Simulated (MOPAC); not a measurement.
A run for MOPAC: PM6 on SO, 2S+1 = 3, a spin state set in the input, which need not be the lowest, a point of a bond scan (R = 1.620 Å).

```
PM6 1SCF PRECISE CHARGE=0 UHF MS=1 THREADS=1
OS

O      0.00000000 1     0.00000000 1     0.00000000 1
S      0.00000000 1     0.00000000 1     1.61992600 1
```

The log:

```
*******************************************************************************
 **                                                                           **
 **                              MOPAC v23.2.5                                **
 **                                                                           **
 *******************************************************************************
 ** MOPAC's Digital Object Identifier: https://doi.org/10.5281/zenodo.6511958 **
 **                                                                           **
 ** Please cite the open-source release paper for use of this MOPAC version:  **
 ** J. E. Moussa and J. J. P. Stewart (2026)                                  **
 ** MOPAC: An open-source semiempirical molecular orbital program             **
 ** J. Open Source Softw., 11(119), 8025, https://doi.org/10.21105/joss.08025 **
 *******************************************************************************

                              PM6 CALCULATION RESULTS

 *******************************************************************************
 *  PM6        - The PM6 Hamiltonian to be used
 *  UHF        - UNRESTRICTED HARTREE-FOCK CALCULATION
 *
 *
 *
 *                 CHARGE ON SYSTEM = 0
 *
 *
 *
 *  MS=        - IN MECI, MAGNETIC COMPONENT OF SPIN =  1.0
 *  PRECISE    - TIGHTER CRITERIA TO BE USED
 *  1SCF       - DO 1 SCF AND THEN STOP
 *  THREADS=1  - MULTI-THREADING NOT USED
 *  T=         - A TIME OF 172800.0 SECONDS REQUESTED
 *  DUMP=N     - RESTART FILE WRITTEN EVERY 7200.0 SECONDS REQUESTED
 *******************************************************************************
PM6 1SCF PRECISE CHARGE=0 UHF MS=1 THREADS=1
 OS

   ATOM   CHEMICAL          X               Y               Z
  NUMBER   SYMBOL      (ANGSTROMS)     (ANGSTROMS)     (ANGSTROMS)

     1       O          0.00000000  *   0.00000000  *   0.00000000  *
     2       S          0.00000000  *   0.00000000  *   1.61992600  *



          CARTESIAN COORDINATES

    NO.       ATOM           X           Y           Z

     1         O          0.0000      0.0000      0.0000
     2         S          0.0000      0.0000      1.6199

 General Reference for PM6:
 "Optimization of Parameters for Semiempirical Methods V: Modification of NDDO Approximations
 and Application to 70 Elements", J. J. P. Stewart, J. Mol. Mod., 13, 1173-1213 (2007)
 URL: https://link.springer.com/article/10.1007/s00894-007-0233-4

           Empirical Formula: O S  =     2 atoms



      MOLECULAR POINT GROUP   :   C*v


          UHF CALCULATION, NO. OF ALPHA ELECTRONS =    7
                           NO. OF BETA  ELECTRONS =    5

 -------------------------------------------------------------------------------
 PM6 1SCF PRECISE CHARGE=0 UHF MS=1 THREADS=1
 OS



     1SCF WAS SPECIFIED, SO BFGS WAS NOT USED
     SCF FIELD WAS ACHIEVED


                              PM6 CALCULATION
                                                       MOPAC v23.2.5 Linux




          FINAL HEAT OF FORMATION =          3.85372 KCAL/MOL =      16.12396 KJ/MOL


          COSMO AREA              =         68.58 SQUARE ANGSTROMS
          COSMO VOLUME            =         51.53 CUBIC ANGSTROMS

          IONIZATION POTENTIAL    =         10.003493 EV
          ALPHA SOMO LUMO (EV)    =        -10.003 -1.164
          BETA  SOMO LUMO (EV)    =        -11.623 -1.554
          NO. OF ALPHA ELECTRONS  =          7
          NO. OF BETA  ELECTRONS  =          5
          MOLECULAR WEIGHT        =         48.0594         POINT GROUP:  C*v

          MOLECULAR DIMENSIONS (Angstroms)

            Atom       Atom       Distance
            S     2    O     1     1.61993
            S     2    O     1     0.00000
            O     1    S     2     0.00000


          SCF CALCULATIONS        =          1





   ATOM   CHEMICAL          X               Y               Z
  NUMBER   SYMBOL      (ANGSTROMS)     (ANGSTROMS)     (ANGSTROMS)

     1       O          0.00000000  *   0.00000000  *   0.00000000  *
     2       S          0.00000000  *   0.00000000  *   1.61992600  *

                             CARTESIAN COORDINATES

   1    O        0.000000000     0.000000000     0.000000000
   2    S        0.000000000     0.000000000     1.619926000


           Empirical Formula: O S  =     2 atoms



      MOLECULAR POINT GROUP   :   C*v


          ALPHA EIGENVALUES
 -32.26795 -25.93668 -14.99075 -14.65992 -14.65992 -10.00349 -10.00349  -1.16448
   1.81446   1.81446   2.28185   2.28185   2.88788


           BETA EIGENVALUES
 -28.09941 -21.16564 -13.27777 -11.62332 -11.62332  -1.55383  -1.55383  -0.12312
   2.30122   2.30122   2.44145   2.44145   3.44587


              NET ATOMIC CHARGES AND DIPOLE CONTRIBUTIONS

  ATOM NO.   TYPE          CHARGE      No. of ELECS.   s-Pop       p-Pop       d-Pop
    1          O          -0.256099        6.2561     1.94261     4.31349
    2          S           0.256099        5.7439     1.96594     3.57862     0.19933
 DIPOLE           X         Y         Z       TOTAL
 POINT-CHG.     0.000     0.000     1.993     1.993
 HYBRID         0.000    -0.000    -0.028     0.028
 SUM            0.000    -0.000     1.965     1.965


          ATOMIC ORBITAL ELECTRON POPULATIONS

     Atom    s        px        py        pz      x^2-y^2     xz        z^2       yz        xy
    1  O   1.94261   1.53625   1.53625   1.24100
    2  S   1.96594   1.40100   1.40100   0.77662   0.00000   0.06275   0.07383   0.06275   0.00000


                    (SZ)    =    1.000000
                    (S**2)  =    2.044089


          ATOMIC ORBITAL SPIN POPULATIONS

    Atom   Total    s     px     py     pz   x^2-y^2  xz     z^2    yz     xy
         Atomic
    1  O  0.9263  0.012  0.418  0.418  0.078
    2  S  1.0737  0.016  0.570  0.570 -0.103 -0.000  0.012 -0.003  0.012  0.000

 **********************
 *                    *
 * JOB ENDED NORMALLY *
 *                    *
 **********************




 == MOPAC DONE ==
```

The run finished.

Cost: very roughly 0.05 core-seconds.
